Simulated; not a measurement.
# BNH (quartet): correlated methods under varied settings at distance B1–H3 = 1.061 Å

What do other methods and options give for BNH (quartet) at this geometry, and how long do they take?

Computed with an electronic-structure code, Gaussian basis. Level: the settings change from run to run.

19 further runs of the same task are left out: 2 for a known fault of the program, 1 for a mislabelled method, 14 that didn't finish, 2 set aside as unsound or not needed.

**1. The geometry**

The geometry derives from a PBE0/def2-TZVP stationary point (not a proven minimum). One bond is set to the value named and the two fragments are kept rigid.

3 atoms, charge 0, spin multiplicity 4.

Atoms are counted from 1 here; the program's logs count them from 0.

Bond lengths: B1–N2 1.503 Å, B1–H3 1.061 Å. Angles: N2–B1–H3 117.0°.

Geometry (Å):

```xyz
3
charge 0, multiplicity 4
B     0.00000   -0.18074    0.77641
N     0.00000    0.09191   -0.70158
H     0.00000    0.66138    1.42182
```

**2. NEVPT4(SD)(9,6)/cc-pVDZ**

The input, in.yaml:

```yaml
crystal:
  periodic: [false, false, false]
  atoms:
    - {symbol: B, position_ang: [0.000000, -0.180742, 0.776407]}
    - {symbol: N, position_ang: [0.000000, 0.091911, -0.701582]}
    - {symbol: H, position_ang: [0.000000, 0.661379, 1.421817]}
basis:
  gaussian: {orbitals: cc-pVDZ}
magnetization: {spin_polarized: false, initial_magnetization: 3}
correlation: {method: fic_nevpt4_sd, electrons: valence, active_space: {window: {electrons: 9, orbitals: 6}}}
```

Started as:

```bash
$ dft run in.yaml --threads 1 --pin off --events-out ev --progress --plain --max-ram 2393MiB
```

Output:

```text
Functional definition: HF
  name "HF"
  cite "Fock, Z. Phys. 61, 126 (1930) doi:10.1007/BF01340294"
  parent pbe
  exchange = exact_x
  correlation = 0
311 factors; integrals over basis functions are off by at most 1.0e-3 eV
mean field evaluation 1: about -2163.6076 eV, gradient 1.1e1 eV
mean field evaluation 2: about -2163.6089 eV, gradient 1.1e1 eV
mean field evaluation 4: about -2164.9313 eV, gradient 1.5e0 eV
mean field evaluation 8: about -2164.9765 eV, gradient 2.0e-1 eV
mean field evaluation 16: about -2164.8339 eV, gradient 2.2e0 eV
mean field -2164.97870799 eV, -79.5615000433 hartree, gradient 2.5e-6 eV, S^2 3.750000; 2 other end points of the search recorded, 0 dependent functions left out
reference -2164.97870799 eV, -79.5615000433 hartree; 8, 5 occupied and 25, 28 virtual orbitals, 311 factors
state -2164.98188339 eV, -79.5616167373 hartree
state -2164.98188339 eV, -79.5616167373 hartree; corrected -2169.93395338 eV, -79.7436019528 hartree
Total energy: -2169.93395338 eV, -79.7436019528 hartree
```

Wall time 0.48 s (1 thread of Arm Neoverse V1, shared host).

From the report: 10 determinants; active occupations 2.00, 2.00, 2.00, 1.00, 1.00, 1.00.

**3. BCCD on UHF/cc-pVDZ**

The input, in.yaml:

```yaml
crystal:
  periodic: [false, false, false]
  atoms:
    - {symbol: B, position_ang: [0.000000, -0.180742, 0.776407]}
    - {symbol: N, position_ang: [0.000000, 0.091911, -0.701582]}
    - {symbol: H, position_ang: [0.000000, 0.661379, 1.421817]}
basis:
  gaussian: {orbitals: cc-pVDZ}
magnetization: {spin_polarized: true, initial_magnetization: 3}
correlation: {method: bccd, electrons: outside_noble_gas}
```

The command is unchanged.

Output:

```text
Functional definition: HF
  name "HF"
  cite "Fock, Z. Phys. 61, 126 (1930) doi:10.1007/BF01340294"
  parent pbe
  exchange = exact_x
  correlation = 0
311 factors; integrals over basis functions are off by at most 1.0e-3 eV
mean field evaluation 1: about -2163.8311 eV, gradient 9.7e0 eV
mean field evaluation 2: about -2163.8325 eV, gradient 9.7e0 eV
mean field evaluation 4: about -2165.0385 eV, gradient 1.3e0 eV
mean field evaluation 8: about -2165.1324 eV, gradient 2.0e-1 eV
mean field evaluation 16: about -2165.0382 eV, gradient 1.3e0 eV
mean field evaluation 32: about -2163.3568 eV, gradient 9.4e-1 eV
mean field evaluation 64: about -2162.8540 eV, gradient 2.0e-1 eV
mean field evaluation 96: about -2160.7394 eV, gradient 2.9e-3 eV
mean field evaluation 128: about -2162.8571 eV, gradient 9.5e-4 eV
mean field -2165.13493772 eV, -79.5672413802 hartree, gradient 9.7e-6 eV, S^2 3.759628; 5 other end points of the search recorded, 0 dependent functions left out
determinant -2165.13493772 eV, -79.5672413802 hartree, with singles and doubles -2169.99870298 eV, -79.7459814566 hartree
determinant -2163.41136105 eV, -79.5039011059 hartree, with singles and doubles -2168.56269744 eV, -79.6932092262 hartree
determinant -2162.85709826 eV, -79.4835323239 hartree, with singles and doubles -2167.95763212 eV, -79.6709734860 hartree
determinant -2162.69035789 eV, -79.4774047283 hartree, with singles and doubles -2167.75149494 eV, -79.6633980842 hartree
2 core orbitals not correlated: weight in the atoms' cores, before any rotation towards them, 1.000 or more for the frozen orbitals, at most 0.000 for the correlated occupied ones
reference -2165.13493772 eV, -79.5672413802 hartree; 6, 3 occupied and 25, 28 virtual orbitals, 311 factors
second order -4.03794767 eV of doubles, -0.00000000 eV of singles
cycle   1  -4.85801288 eV  change    5.8e-3 eV  update   6.1e-3
cycle   2  -4.85701159 eV  change    1.0e-3 eV  update   2.1e-3
cycle   3  -4.85661616 eV  change    4.0e-4 eV  update   1.6e-3
cycle   4  -4.85646928 eV  change    1.5e-4 eV  update   1.2e-3
cycle   5  -4.85683386 eV  change   -3.6e-4 eV  update   6.8e-4
cycle   6  -4.85678914 eV  change    4.5e-5 eV  update   2.9e-4
cycle   7  -4.85681385 eV  change   -2.5e-5 eV  update   1.4e-4
cycle   8  -4.85682030 eV  change   -6.5e-6 eV  update   6.2e-5
cycle   9  -4.85679283 eV  change    2.7e-5 eV  update   2.0e-5
cycle  10  -4.85678639 eV  change    6.4e-6 eV  update   7.7e-6
Total energy: -2169.99172412 eV, -79.7457249880 hartree
```

Run time: 1 s. Hardware: 1 thread of Arm Neoverse V1, shared host.

From the report: ⟨S²⟩ of the determinant 3.760 (pure quartet: 3.75); correlation -4.8568 eV; largest double amplitude 0.03.

**4. CCSD on UHF/cc-pVDZ**

in.yaml: that of step 3 with these lines changed.

```diff
@@ -9,2 +9,2 @@
 magnetization: {spin_polarized: true, initial_magnetization: 3}
-correlation: {method: bccd, electrons: outside_noble_gas}
+correlation: {method: ccsd, electrons: outside_noble_gas}
```

The command is unchanged.

Output:

```text
Functional definition: HF
  name "HF"
  cite "Fock, Z. Phys. 61, 126 (1930) doi:10.1007/BF01340294"
  parent pbe
  exchange = exact_x
  correlation = 0
311 factors; integrals over basis functions are off by at most 1.0e-3 eV
mean field evaluation 1: about -2163.8311 eV, gradient 9.7e0 eV
mean field evaluation 2: about -2163.8325 eV, gradient 9.7e0 eV
mean field evaluation 4: about -2165.0385 eV, gradient 1.3e0 eV
mean field evaluation 8: about -2165.1324 eV, gradient 2.0e-1 eV
mean field evaluation 16: about -2165.0382 eV, gradient 1.3e0 eV
mean field evaluation 32: about -2163.3568 eV, gradient 9.4e-1 eV
mean field evaluation 64: about -2162.8540 eV, gradient 2.0e-1 eV
mean field evaluation 96: about -2160.7394 eV, gradient 2.9e-3 eV
mean field evaluation 128: about -2162.8571 eV, gradient 9.5e-4 eV
mean field -2165.13493772 eV, -79.5672413802 hartree, gradient 9.7e-6 eV, S^2 3.759628; 5 other end points of the search recorded, 0 dependent functions left out
determinant -2165.13493772 eV, -79.5672413802 hartree, with singles and doubles -2169.99870298 eV, -79.7459814566 hartree
determinant -2163.41136105 eV, -79.5039011059 hartree, with singles and doubles -2168.56269744 eV, -79.6932092262 hartree
determinant -2162.85709826 eV, -79.4835323239 hartree, with singles and doubles -2167.95763212 eV, -79.6709734860 hartree
determinant -2162.69035789 eV, -79.4774047283 hartree, with singles and doubles -2167.75149494 eV, -79.6633980842 hartree
2 core orbitals not correlated: weight in the atoms' cores, before any rotation towards them, 1.000 or more for the frozen orbitals, at most 0.000 for the correlated occupied ones
reference -2165.13493772 eV, -79.5672413802 hartree; 6, 3 occupied and 25, 28 virtual orbitals, 311 factors
second order -4.03794767 eV of doubles, -0.00000000 eV of singles
cycle   1  -4.86413430 eV  change   -3.7e-4 eV  update   2.0e-3
cycle   2  -4.86532210 eV  change   -1.2e-3 eV  update   1.8e-3
cycle   3  -4.86522393 eV  change    9.8e-5 eV  update   7.8e-4
cycle   4  -4.86524433 eV  change   -2.0e-5 eV  update   4.0e-4
cycle   5  -4.86564634 eV  change   -4.0e-4 eV  update   1.5e-4
cycle   6  -4.86580174 eV  change   -1.6e-4 eV  update   8.0e-5
cycle   7  -4.86567060 eV  change    1.3e-4 eV  update   3.5e-5
cycle   8  -4.86565400 eV  change    1.7e-5 eV  update   8.6e-6
cycle   9  -4.86565618 eV  change   -2.2e-6 eV  update   3.9e-6
Total energy: -2170.00059391 eV, -79.7460509469 hartree
```

Run time: 0.87 s. Hardware: 1 thread of Arm Neoverse V1, shared host.

From the report: ⟨S²⟩ of the determinant 3.760 (pure quartet: 3.75); correlation -4.8657 eV; T1 0.021; largest double amplitude 0.03.

**5. CCSD on ROHF/cc-pVDZ**

in.yaml: that of step 4 with these lines changed.

```diff
@@ -8,3 +8,4 @@
   gaussian: {orbitals: cc-pVDZ}
-magnetization: {spin_polarized: true, initial_magnetization: 3}
-correlation: {method: ccsd, electrons: outside_noble_gas}
+magnetization: {spin_polarized: false, initial_magnetization: 3}
+correlation: {method: ccsd, electrons: all}
+accuracy: high
```

Launched as before.

Output:

```text
Functional definition: HF
  name "HF"
  cite "Fock, Z. Phys. 61, 126 (1930) doi:10.1007/BF01340294"
  parent pbe
  exchange = exact_x
  correlation = 0
673 factors; integrals over basis functions are off by at most 3.1e-9 eV
mean field evaluation 1: about -2163.6076 eV, gradient 1.1e1 eV
mean field evaluation 2: about -2163.6089 eV, gradient 1.1e1 eV
mean field evaluation 4: about -2164.9313 eV, gradient 1.5e0 eV
mean field evaluation 8: about -2164.9765 eV, gradient 2.0e-1 eV
mean field evaluation 16: about -2164.7945 eV, gradient 4.9e0 eV
mean field evaluation 32: about -2163.2411 eV, gradient 2.0e-1 eV
mean field evaluation 64: about -2162.5003 eV, gradient 1.2e-1 eV
mean field evaluation 96: about -2162.5618 eV, gradient 9.7e-3 eV
mean field -2164.97872935 eV, -79.5615008283 hartree, gradient 3.7e-8 eV, S^2 3.750000; 5 other end points of the search recorded, 0 dependent functions left out
mean field evaluation 128: about -2165.1205 eV, gradient 1.2e0 eV
determinant -2164.97872935 eV, -79.5615008283 hartree, with singles and doubles -2170.08377716 eV, -79.7491078749 hartree
determinant -2163.24144760 eV, -79.4976569014 hartree, with singles and doubles -2168.64486669 eV, -79.6962288904 hartree
determinant -2162.56178102 eV, -79.4726796154 hartree, with singles and doubles -2168.04431034 eV, -79.6741588518 hartree
determinant -2162.50021898 eV, -79.4704172521 hartree, with singles and doubles -2167.82859569 eV, -79.6662314845 hartree
reference -2164.97872935 eV, -79.5615008283 hartree; 8, 5 occupied and 25, 28 virtual orbitals, 673 factors
second order -4.19609825 eV of doubles, -0.10313143 eV of singles
cycle   1  -5.10539021 eV  change   -3.4e-4 eV  update   1.9e-3
cycle   2  -5.10642083 eV  change   -1.0e-3 eV  update   1.7e-3
cycle   3  -5.10634656 eV  change    7.4e-5 eV  update   7.6e-4
cycle   4  -5.10630977 eV  change    3.7e-5 eV  update   3.9e-4
cycle   5  -5.10670084 eV  change   -3.9e-4 eV  update   1.4e-4
cycle   6  -5.10684977 eV  change   -1.5e-4 eV  update   7.5e-5
cycle   7  -5.10673416 eV  change    1.2e-4 eV  update   3.4e-5
cycle   8  -5.10671873 eV  change    1.5e-5 eV  update   8.8e-6
cycle   9  -5.10672124 eV  change   -2.5e-6 eV  update   3.7e-6
cycle  10  -5.10672272 eV  change   -1.5e-6 eV  update   1.3e-6
cycle  11  -5.10672275 eV  change   -3.1e-8 eV  update   6.9e-7
cycle  12  -5.10672259 eV  change    1.6e-7 eV  update   2.3e-7
cycle  13  -5.10672264 eV  change   -4.7e-8 eV  update   8.4e-8
cycle  14  -5.10672268 eV  change   -4.1e-8 eV  update   3.9e-8
cycle  15  -5.10672269 eV  change   -1.0e-8 eV  update   2.0e-8
cycle  16  -5.10672268 eV  change    6.1e-9 eV  update   5.2e-8
cycle  17  -5.10672267 eV  change    1.3e-8 eV  update   1.8e-8
cycle  18  -5.10672267 eV  change   4.7e-10 eV  update   5.6e-9
cycle  19  -5.10672267 eV  change  -2.1e-10 eV  update   2.2e-9
cycle  20  -5.10672267 eV  change  -4.4e-10 eV  update  7.9e-10
Total energy: -2170.08545202 eV, -79.7491694249 hartree
```

It took 2 s on 1 thread of Arm Neoverse V1, shared host.

From the report: correlation -5.1067 eV; T1 0.019; largest double amplitude 0.03.

**6. CCSDT(Q)/STO-3G**

in.yaml: that of step 5 with these lines changed.

```diff
@@ -7,5 +7,7 @@
 basis:
-  gaussian: {orbitals: cc-pVDZ}
+  gaussian: {orbitals: STO-3G}
 magnetization: {spin_polarized: false, initial_magnetization: 3}
-correlation: {method: ccsd, electrons: all}
-accuracy: high
+hamiltonian: {xc: {name: PBE}}
+correlation: {method: ccsdt_q, electrons: outside_noble_gas, diis_vectors: 1}
+scf: {lower_state_search: full}
+output: {forces: true}
```

Launched as before.

Output:

```text
Functional definition: PBE
  name "PBE"
  cite "Perdew, Burke & Ernzerhof, Phys. Rev. Lett. 77, 3865 (1996) doi:10.1103/PhysRevLett.77.3865"
  parent pbe
  parameter kappa = 0.804
  parameter beta = 0.06672455060314922
  exchange = pbe_x(kappa = kappa, mu = beta*pi^2/3)
  correlation = pbe_c(beta = beta)
167 factors; integrals over basis functions are off by at most 2.3e-8 eV
mean field evaluation 1: about -2144.4129 eV, gradient 4.7e0 eV
mean field evaluation 2: about -2144.3893 eV, gradient 4.7e0 eV
mean field evaluation 4: about -2144.5169 eV, gradient 4.7e-1 eV
mean field evaluation 8: about -2144.5178 eV, gradient 6.0e-3 eV
mean field evaluation 16: about -2143.5604 eV, gradient 6.1e0 eV
mean field evaluation 32: about -2096.2468 eV, gradient 5.4e1 eV
mean field evaluation 64: about -2144.5399 eV, gradient 5.6e-2 eV
mean field evaluation 96: about -2144.5175 eV, gradient 1.1e-1 eV
mean field evaluation 128: about -2144.5178 eV, gradient 2.8e-3 eV
mean field -2144.51781471 eV, -78.8095760841 hartree, gradient 5.5e-6 eV, S^2 3.750000; 8 other end points of the search recorded, 0 dependent functions left out
2 core orbitals not correlated: weight in the atoms' cores, before any rotation towards them, 1.000 or more for the frozen orbitals, at most 0.000 for the correlated occupied ones
reference -2136.90668123 eV, -78.5298720880 hartree; 6, 3 occupied and 3, 6 virtual orbitals, 167 factors
second order -1.09097924 eV of doubles, -0.23217798 eV of singles
cycle   1  -1.52407995 eV  change   -2.1e-1 eV  update   4.6e-2
cycle   2  -1.66816137 eV  change   -1.4e-1 eV  update   2.1e-2
cycle   3  -1.69439770 eV  change   -2.6e-2 eV  update   1.1e-2
cycle   4  -1.71329936 eV  change   -1.9e-2 eV  update   6.0e-3
cycle   5  -1.71758037 eV  change   -4.3e-3 eV  update   4.1e-3
cycle   6  -1.72383047 eV  change   -6.3e-3 eV  update   2.8e-3
cycle   7  -1.72488835 eV  change   -1.1e-3 eV  update   2.0e-3
cycle   8  -1.72683056 eV  change   -1.9e-3 eV  update   1.4e-3
cycle   9  -1.72681313 eV  change    1.7e-5 eV  update   1.1e-3
cycle  10  -1.72764090 eV  change   -8.3e-4 eV  update   8.1e-4
cycle  11  -1.72759994 eV  change    4.1e-5 eV  update   6.4e-4
cycle  12  -1.72806403 eV  change   -4.6e-4 eV  update   4.7e-4
cycle  13  -1.72796557 eV  change    9.8e-5 eV  update   3.6e-4
cycle  14  -1.72817855 eV  change   -2.1e-4 eV  update   2.8e-4
cycle  15  -1.72813312 eV  change    4.5e-5 eV  update   2.2e-4
cycle  16  -1.72827528 eV  change   -1.4e-4 eV  update   1.7e-4
cycle  17  -1.72823622 eV  change    3.9e-5 eV  update   1.3e-4
cycle  18  -1.72831397 eV  change   -7.8e-5 eV  update   9.9e-5
cycle  19  -1.72829233 eV  change    2.2e-5 eV  update   8.0e-5
cycle  20  -1.72833721 eV  change   -4.5e-5 eV  update   6.2e-5
cycle  21  -1.72832429 eV  change    1.3e-5 eV  update   5.0e-5
cycle  22  -1.72835445 eV  change   -3.0e-5 eV  update   3.7e-5
cycle  23  -1.72834466 eV  change    9.8e-6 eV  update   3.0e-5
cycle  24  -1.72836022 eV  change   -1.6e-5 eV  update   2.3e-5
cycle  25  -1.72835544 eV  change    4.8e-6 eV  update   1.9e-5
cycle  26  -1.72836626 eV  change   -1.1e-5 eV  update   1.4e-5
cycle  27  -1.72836246 eV  change    3.8e-6 eV  update   1.1e-5
cycle  28  -1.72836864 eV  change   -6.2e-6 eV  update   8.4e-6
cycle  29  -1.72836657 eV  change    2.1e-6 eV  update   6.9e-6
cycle  30  -1.72837021 eV  change   -3.6e-6 eV  update   5.4e-6
cycle  31  -1.72836894 eV  change    1.3e-6 eV  update   4.4e-6
cycle  32  -1.72837142 eV  change   -2.5e-6 eV  update   3.2e-6
cycle  33  -1.72837045 eV  change    9.6e-7 eV  update   2.6e-6
cycle  34  -1.72837177 eV  change   -1.3e-6 eV  update   2.0e-6
cycle  35  -1.72837130 eV  change    4.7e-7 eV  update   1.7e-6
cycle  36  -1.72837219 eV  change   -8.9e-7 eV  update   1.3e-6
cycle  37  -1.72837180 eV  change    3.9e-7 eV  update   1.0e-6
cycle  38  -1.72837236 eV  change   -5.6e-7 eV  update   7.5e-7
cycle  39  -1.72837213 eV  change    2.3e-7 eV  update   6.2e-7
cycle  40  -1.72837247 eV  change   -3.4e-7 eV  update   4.9e-7
perturbative correction -0.00014078 eV, -0.0000051735 hartree
the calculation of the forces begins
Total energy: -2138.63519449 eV, -78.5933937784 hartree
Atom 0 at     0.000000    -0.180742     0.776407 Å, force     0.000000    -4.749218    -0.980615 eV/Å
Atom 1 at     0.000000     0.091911    -0.701582 Å, force     0.000000     0.445142    -2.272616 eV/Å
Atom 2 at     0.000000     0.661379     1.421817 Å, force    -0.000000     4.304076     3.253230 eV/Å
Dipole moment:    -0.000000    -0.079830     0.141205 e Å
```

Run time: 4.6 s. Hardware: 1 thread of Arm Neoverse V1, shared host.

From the report: correlation -1.7285 eV; T1 0.024; largest double amplitude 0.05. The orbitals are Kohn-Sham ones, so correlation energy and T1 don't compare with those on Hartree-Fock orbitals.

**7. CASCI(3,7)/cc-pVDZ**

The input, in.yaml:

```yaml
crystal:
  periodic: [false, false, false]
  atoms:
    - {symbol: B, position_ang: [0.000000, -0.180742, 0.776407]}
    - {symbol: N, position_ang: [0.000000, 0.091911, -0.701582]}
    - {symbol: H, position_ang: [0.000000, 0.661379, 1.421817]}
basis:
  gaussian: {orbitals: cc-pVDZ}
magnetization: {spin_polarized: false, initial_magnetization: 3}
correlation: {active_space: {window: {electrons: 3, orbitals: 7}, fixed_orbitals: true, states: [{multiplicity: 4, weights: [1, 0.5, 1, 1]}], root: 1}}
output: {forces: true}
```

Launched as before.

Output:

```text
Functional definition: HF
  name "HF"
  cite "Fock, Z. Phys. 61, 126 (1930) doi:10.1007/BF01340294"
  parent pbe
  exchange = exact_x
  correlation = 0
599 factors; integrals over basis functions are off by at most 2.3e-7 eV
mean field evaluation 1: about -2163.6076 eV, gradient 1.1e1 eV
mean field evaluation 2: about -2163.6089 eV, gradient 1.1e1 eV
mean field evaluation 4: about -2164.9313 eV, gradient 1.5e0 eV
mean field evaluation 8: about -2164.9765 eV, gradient 2.0e-1 eV
mean field evaluation 16: about -2164.8335 eV, gradient 2.2e0 eV
mean field -2164.97872930 eV, -79.5615008267 hartree, gradient 2.5e-6 eV, S^2 3.750000; 2 other end points of the search recorded, 0 dependent functions left out
reference -2164.97872930 eV, -79.5615008267 hartree; 8, 5 occupied and 25, 28 virtual orbitals, 599 factors
state -2164.98898729 eV, -79.5618778008 hartree
state -2161.40296616 eV, -79.4300939549 hartree
state -2156.21453755 eV, -79.2394227203 hartree
state -2155.49871344 eV, -79.2131166696 hartree
the calculation of the forces begins
Total energy: -2161.40296616 eV, -79.4300939549 hartree
Atom 0 at     0.000000    -0.180742     0.776407 Å, force     0.000000    -0.893855    -3.034643 eV/Å
Atom 1 at     0.000000     0.091911    -0.701582 Å, force    -0.000000    -1.377838    -1.663072 eV/Å
Atom 2 at     0.000000     0.661379     1.421817 Å, force    -0.000000     2.271693     4.697715 eV/Å
Dipole moment:     0.000000    -0.212893     0.240108 e Å
```

Run time: 0.39 s. Hardware: 1 thread of Arm Neoverse V1, shared host.


(Part 1 of 2 ends here.)
